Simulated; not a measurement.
RuO$_{2}$ (rutile): measured values beside static-lattice DFT from the program (plane waves, PAW), each functional on its own relaxed cell.

Basis and source of the measured values:
- a, c: room temperature; as given in Zenji Hiroi, Progress in Solid State Chemistry (2015), arXiv:1503.02262
- ΔH_f: room temperature; 298 K; as given in arXiv:1811.08952

```tsv
quantity	measured	PBE	r²SCAN
a (Å)	___	4.523	4.481
c (Å)	___	3.120	3.109
ΔH_f (eV/atom)	___	-1.00	-1.15
```

Question: What belongs in the gaps?

Answer: 
- a (Å), measured: 4.497
- c (Å), measured: 3.105
- ΔH_f (eV/atom), measured: -1.05

Where the basis is not the static lattice, differences also hold thermal and zero-point effects, which the calculations leave out.

All cells were relaxed under the symmetry of their starts (and spin orders); stability against distortions was not tested throughout. Rows with no word on spin ran without spin polarisation. Scalar-relativistic: spin–orbit coupling is off unless named, which matters more the heavier the elements.

Potentials: the earlier of the program's two PAW sets. The files were generated under PBE; for other functionals the program regenerates the frozen cores, and for LDA and PBEsol the local potential too.

The program is a plane-wave DFT code.

Formation energies count from the lowest solids of the elements computed at the same level, not from gases.
